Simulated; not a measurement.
# CHOSi (quartet): correlated methods under varied settings at a displaced geometry (v1)

What do other methods and options give for CHOSi (quartet) at this geometry, and how long do they take?

Method: the settings change from run to run; program: unnamed code, Gaussian basis.

25 further runs of the same task are left out: 13 that didn't finish, 12 set aside as unsound or not needed.

## (1) The system

The geometry is a PBE0/def2-TZVP stationary point (not a proven minimum) with its atoms shifted at random (size 0.040 Å).

4 atoms, charge 0, spin multiplicity 4.

Atoms are counted from 1 here; the program's logs count them from 0.

Bond lengths: O1–C2 1.194 Å, C2–Si3 1.985 Å, C2–H4 1.104 Å. Angles: O1–C2–Si3 129.2°, O1–C2–H4 123.3°, Si3–C2–H4 107.5°.

## (2) HF/6-31G*

in.yaml reads:

```yaml
crystal:
  periodic: [false, false, false]
  atoms:
    - {symbol: O, position_ang: [-0.022023, -0.331072, 1.627318]}
    - {symbol: C, position_ang: [-0.022856, 0.403074, 0.686128]}
    - {symbol: Si, position_ang: [0.025108, -0.037685, -1.248253]}
    - {symbol: H, position_ang: [-0.077669, 1.502228, 0.774689]}
basis:
  gaussian: {orbitals: "6-31G*"}
magnetization: {spin_polarized: false, initial_magnetization: 3}
hamiltonian: {xc: hf}
output: {orbitals: {seedname: orbitals}}
```

Command:

```sh
$ dft run in.yaml --threads 1 --pin off --events-out ev --progress --plain --max-ram 2393MiB
```

The log of the run:

```text
Functional definition: HF
  name "HF"
  cite "Fock, Z. Phys. 61, 126 (1930) doi:10.1007/BF01340294"
  parent pbe
  exchange = exact_x
  correlation = 0
469 factors; integrals over basis functions are off by at most 9.0e-4 eV
mean field evaluation 1: about -10938.8886 eV, gradient 2.7e1 eV
mean field evaluation 2: about -10938.9250 eV, gradient 2.7e1 eV
mean field evaluation 4: about -10941.0719 eV, gradient 2.8e0 eV
mean field evaluation 8: about -10941.1856 eV, gradient 7.4e-1 eV
mean field evaluation 16: about -10941.4378 eV, gradient 2.1e-1 eV
mean field evaluation 32: about -10938.8894 eV, gradient 2.7e1 eV
mean field -10941.43896073 eV, -402.0904654333 hartree, gradient 8.2e-5 eV, S^2 3.750000; 2 other end points of the search recorded, 0 dependent functions left out
reference -10941.43896073 eV, -402.0904654333 hartree; 16, 13 occupied and 35, 38 virtual orbitals, 469 factors
Total energy: -10941.43896073 eV, -402.0904654333 hartree
```

It took 0.54 s on 1 thread of Arm Neoverse V1, shared host.

## (3) MP2 on ROHF/cc-pVDZ

Changes to in.yaml since step 2:

```diff
@@ -8,5 +8,6 @@
 basis:
-  gaussian: {orbitals: "6-31G*"}
+  gaussian: {orbitals: cc-pVDZ}
 magnetization: {spin_polarized: false, initial_magnetization: 3}
-hamiltonian: {xc: hf}
-output: {orbitals: {seedname: orbitals}}
+correlation: {method: mp2, electrons: outside_noble_gas}
+scf: {lower_state_search: off}
+output: {forces: true}
```

Same command.

The log of the run, cut to the lines that bear on the results:

```text
Functional definition: HF
  name "HF"
  cite "Fock, Z. Phys. 61, 126 (1930) doi:10.1007/BF01340294"
  parent pbe
[...]
488 factors; integrals over basis functions are off by at most 1.3e-3 eV
[...]
mean field -10942.13757779 eV, -402.1161391364 hartree, gradient 4.2e-6 eV, S^2 3.750000; 0 other end points of the search recorded, 0 dependent functions left out
7 core orbitals not correlated: weight in the atoms' cores, before any rotation towards them, 1.000 or more for the frozen orbitals, at most 0.000 for the correlated occupied ones
reference -10942.13757779 eV, -402.1161391364 hartree; 9, 6 occupied and 35, 38 virtual orbitals, 488 factors
second order -9.89666950 eV of doubles, -0.03972331 eV of singles
[...]
Total energy: -10952.07397060 eV, -402.4812948372 hartree
Atom 0 at    -0.022023    -0.331072     1.627318 Å, force     0.062108    -0.158080    -0.637033 eV/Å
Atom 1 at    -0.022856     0.403074     0.686128 Å, force    -0.134745     0.009600     2.291969 eV/Å
Atom 2 at     0.025108    -0.037685    -1.248253 Å, force     0.055597    -0.419382    -1.340404 eV/Å
Atom 3 at    -0.077669     1.502228     0.774689 Å, force     0.017039     0.567861    -0.314533 eV/Å
Dipole moment:    -0.016719     0.350053     0.169419 e Å
Checks for a lower state left out: starts, cluster_reference, orbital_swaps, neighbouring_geometries, increment
```

Run time: 0.87 s. Hardware: 1 thread of Arm Neoverse V1, shared host.

## (4) CCSDT on ROHF/6-31G

Changes to in.yaml since step 3:

```diff
@@ -8,6 +8,5 @@
 basis:
-  gaussian: {orbitals: cc-pVDZ}
+  gaussian: {orbitals: 6-31G}
 magnetization: {spin_polarized: false, initial_magnetization: 3}
-correlation: {method: mp2, electrons: outside_noble_gas}
-scf: {lower_state_search: off}
+correlation: {method: ccsdt, electrons: outside_noble_gas}
 output: {forces: true}
```

Same command.

The log of the run, cut to the lines that bear on the results:

```text
Functional definition: HF
  name "HF"
  cite "Fock, Z. Phys. 61, 126 (1930) doi:10.1007/BF01340294"
  parent pbe
[...]
681 factors; integrals over basis functions are off by at most 1.9e-7 eV
[...]
mean field -10939.59966199 eV, -402.0228724513 hartree, gradient 1.8e-6 eV, S^2 3.750000; 4 other end points of the search recorded, 0 dependent functions left out
[...]
determinant -10939.59966199 eV, -402.0228724513 hartree, with singles and doubles -10946.68668774 eV, -402.2833158437 hartree
determinant -10937.78845038 eV, -401.9563116521 hartree, with singles and doubles -10944.16037162 eV, -402.1904754388 hartree
determinant -10936.20986783 eV, -401.8982998134 hartree, with singles and doubles -10941.77865849 eV, -402.1029490955 hartree
7 core orbitals not correlated: weight in the atoms' cores, before any rotation towards them, 1.000 or more for the frozen orbitals, at most 0.000 for the correlated occupied ones
reference -10939.59966199 eV, -402.0228724513 hartree; 9, 6 occupied and 17, 20 virtual orbitals, 681 factors
second order -6.63131327 eV of doubles, -0.02881039 eV of singles
cycle   1  -6.48787152 eV  change    1.7e-1 eV  update   1.4e-1
[...]
cycle  21  -7.43990680 eV  change    7.3e-7 eV  update   6.8e-7
[...]
Total energy: -10947.03956879 eV, -402.2962839832 hartree
Atom 0 at    -0.022023    -0.331072     1.627318 Å, force     0.052238    -2.622693     2.964676 eV/Å
Atom 1 at    -0.022856     0.403074     0.686128 Å, force    -0.121469     2.745297    -2.370998 eV/Å
Atom 2 at     0.025108    -0.037685    -1.248253 Å, force     0.047341    -0.386182    -0.734431 eV/Å
Atom 3 at    -0.077669     1.502228     0.774689 Å, force     0.021890     0.263578     0.140754 eV/Å
Dipole moment:    -0.013326     0.353945    -0.049608 e Å
```

Run time: 52 s. Hardware: 1 thread of Arm Neoverse V1, shared host; peak memory 0.63 GiB.

From the report: correlation -7.4399 eV; T1 0.062; largest double amplitude 0.17.

## (5) BCCD/def2-SVP

Changes to in.yaml since step 4:

```diff
@@ -8,5 +8,6 @@
 basis:
-  gaussian: {orbitals: 6-31G}
+  gaussian: {orbitals: def2-SVP}
 magnetization: {spin_polarized: false, initial_magnetization: 3}
-correlation: {method: ccsdt, electrons: outside_noble_gas}
+hamiltonian: {xc: {name: PBE}}
+correlation: {method: bccd, electrons: outside_noble_gas}
 output: {forces: true}
```

Same command.

The log of the run, cut to the lines that bear on the results:

```text
Functional definition: PBE
  name "PBE"
  cite "Perdew, Burke & Ernzerhof, Phys. Rev. Lett. 77, 3865 (1996) doi:10.1103/PhysRevLett.77.3865"
  parent pbe
[...]
492 factors; integrals over basis functions are off by at most 9.3e-4 eV
[...]
mean field -10961.59400899 eV, -402.8311497950 hartree, gradient 6.9e-6 eV, S^2 3.750000; 0 other end points of the search recorded, 0 dependent functions left out
[...]
7 core orbitals not correlated: weight in the atoms' cores, before any rotation towards them, 1.000 or more for the frozen orbitals, at most 0.000 for the correlated occupied ones
reference -10935.93073043 eV, -401.8880417031 hartree; 9, 6 occupied and 35, 38 virtual orbitals, 492 factors
second order -11.11911210 eV of doubles, -0.60091182 eV of singles
cycle   1  -10.77928587 eV  change    9.1e-1 eV  update   1.5e-1
[...]
cycle  18  -11.43691729 eV  change    9.9e-7 eV  update   1.1e-6
[...]
Total energy: -10947.36764772 eV, -402.3083406614 hartree
Atom 0 at    -0.022023    -0.331072     1.627318 Å, force     0.046009    -0.010856    -0.393913 eV/Å
Atom 1 at    -0.022856     0.403074     0.686128 Å, force    -0.089574    -0.168143     0.548576 eV/Å
Atom 2 at     0.025108    -0.037685    -1.248253 Å, force     0.030806    -0.228756    -0.226768 eV/Å
Atom 3 at    -0.077669     1.502228     0.774689 Å, force     0.012759     0.407754     0.072105 eV/Å
Dipole moment:    -0.013716     0.330669     0.034838 e Å
```

It took 10 s on 1 thread of Arm Neoverse V1, shared host.

From the report: correlation -11.4369 eV; largest double amplitude 0.11.

## (6) The runs in one table

Where basis and cores are those of an earlier UCCSDT(Q)/cc-pVDZ run (-10953.4659 eV), and the state is the same kind, the miss against it is given.

| level | correlated | functions | energy (eV) | from UCCSDT(Q) (meV) | time |
| --- | --- | --- | --- | --- | --- |
| HF/6-31G* |  | 51 | -10941.4390 |  | 0.54 s |
| MP2 on ROHF/cc-pVDZ | outside noble gas | 51 | -10952.0740 | 1391.9 | 0.87 s |
| CCSDT on ROHF/6-31G | outside noble gas | 33 | -10947.0396 |  | 52 s |
| BCCD/def2-SVP (on PBE orbitals) | outside noble gas | 51 | -10947.3676 |  | 10 s |

## (7) Outcome

```
quantity                      value
    runs                          4
quickest          HF/6-31G*, 0.54 s
 slowest  CCSDT on ROHF/6-31G, 52 s
```

Total energies in different bases, with other cores or another treatment of relativity can't be set against each other. CCSDT on ROHF/6-31G took 96 times as long as HF/6-31G*; the jobs differ in more than the method.
